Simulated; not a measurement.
Consider the following.

PtS2:
```
CELL_PARAMETERS angstrom
      3.58278     0.00000     0.00000
     -1.79139     3.10278     0.00000
      0.00000     0.00000     4.66838
ATOMIC_POSITIONS crystal
  Pt 0.00000 0.00000 0.00000
  S  0.33333 0.66667 0.25841
  S  0.66667 0.33333 0.74159
```

This is the PBE+D3(BJ)-relaxed structure.

**Question.** All from DFT-PBE+D3(BJ) with PAW potentials, unless another level is named. Predict the electronic character.

**Answer.** no gap, with almost no states at the Fermi level (zero-gap or semimetallic).

**Question.** Predict the formation energy from the elements (no fitted shifts).

**Answer.** -0.39 eV/atom.

**Question.** Predict the HSE06 gap on the PBE+D3(BJ) cell.

**Answer.** 0.60 eV (a hybrid on a coarse mesh can open a false gap in a semimetal).

**Question.** Predict the gap with spin–orbit coupling.

**Answer.** none (metallic).

**Question.** And the Z2 indices of the occupied bands with spin–orbit coupling?

**Answer.** 0;(000).

Space group P-3m1 (CdI2 type). Symmetry was held in the PBE+D3(BJ) relaxation; of distortions, only those at the zone centre were tested. No spin polarisation was allowed. The measured gap is 0.70 eV (bulk, cited; temperature not stated; as given in Two-dimensional noble-metal chalcogenides and phosphochalcogenides, Angew. Chem. Int. Ed. (2020), anie201914886, PMC7463173), which this level misses. The references are the lowest solids computed at this level, not always the standard phases. Scalar-relativistic: spin–orbit coupling is off unless named, which matters more the heavier the elements.

Potentials: the later of the program's two PAW sets.
